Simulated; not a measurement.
We consider rock-salt EuO, described by r²SCAN0 (plane waves, PAW).

Numerical settings: plane-wave cutoff 520 eV, 8×8×8 k mesh, Fermi–Dirac smearing 0.01 eV, spin-polarised with parallel moments, scalar-relativistic PAW data made under PBE.

The cell has the measured lattice: a = b = c = 5.1440 Å, α = β = γ = 90.00°.

Problem. Give the computed band gap, smallest direct gap on the k points sampled, direct gap at Γ and magnetic moment (largest site, within a sphere).

Solution. 
* **band gap**: 1.29 eV (on the SCF k mesh)
* **smallest direct gap on the k points sampled**: 1.42 eV
* **direct gap at Γ**: 2.57 eV
* **magnetic moment (largest site, within a sphere)**: 6.82 μB

Measured, for comparison: band gap 1.12 eV (temperature not stated, not corrected to a static lattice, compiled measured gap; kind and temperature not stated, our sources range from 0.90 to 1.12; as tabulated in Kothakonda et al. (2022), arXiv:2208.02841).

Note: the state of the 4f shell is in doubt; cell and atoms aren't relaxed at this level (pressure -1.6 GPa).

Moments are spin moments.

Spin–orbit coupling is not included.

Static lattice: no zero-point or thermal effects.
